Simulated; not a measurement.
System: hcp Zr. Method: LDA (plane waves, PAW).

Settings: plane-wave cutoff 520 eV, 24×24×12 k mesh (along the axes of the cell as run), Fermi–Dirac smearing of 0.038 eV, scalar-relativistic PAW data made under PBE.

Computed at the level's own relaxed cell.

Elastic tensor (GPa, Voigt notation, ions relaxed):

```
  140.6    75.5    81.2     0.0     0.0     0.0
   75.5   140.6    81.2     0.0     0.0     0.0
   81.2    81.2   178.3     0.0     0.0     0.0
    0.0     0.0     0.0    17.0     0.0     0.0
    0.0     0.0     0.0     0.0    17.0     0.0
    0.0     0.0     0.0     0.0     0.0    32.5
```

### Question
Work out the Voigt, Reuss and Hill averages of the bulk and shear moduli, Young's modulus and Poisson's ratio from the printed constants.

### Answer
K_V = [C11 + C22 + C33 + 2(C12 + C13 + C23)]/9 = [459.5 + 2 × 237.9]/9 = 103.9 GPa. G_V = [459.5 − 237.9 + 3 × 66.5]/15 = 28.1 GPa. From the compliances S = C⁻¹, K_R = 102.2 and G_R = 24.5 GPa. Hill means: K = 103.1, G = 26.3 GPa. E = 9KG/(3K + G) = 73 GPa, ν = (3K − 2G)/(6K + 2G) = 0.38, K/G = 3.92.

Measured, for comparison: elastic constant C11 155 GPa, elastic constant C12 67.2 GPa, elastic constant C44 36.3 GPa, elastic constant C33 172 GPa (4 K, no zero-point or thermal correction; as tabulated in Clouet (2012), arXiv:1210.1082). Computed less measured: elastic constant C11 -9 %, elastic constant C12 +12 %, elastic constant C44 -53 %, elastic constant C33 +4 %. A static lattice is as a rule a little smaller and stiffer than an uncorrected measurement, which can account for part of this in the elastic constant C33.

Computed values are for the static lattice, at one k mesh and one smearing width. Shear constants of metals such as C44 can be sensitive to both, so its difference from measurement need not be due to LDA alone.
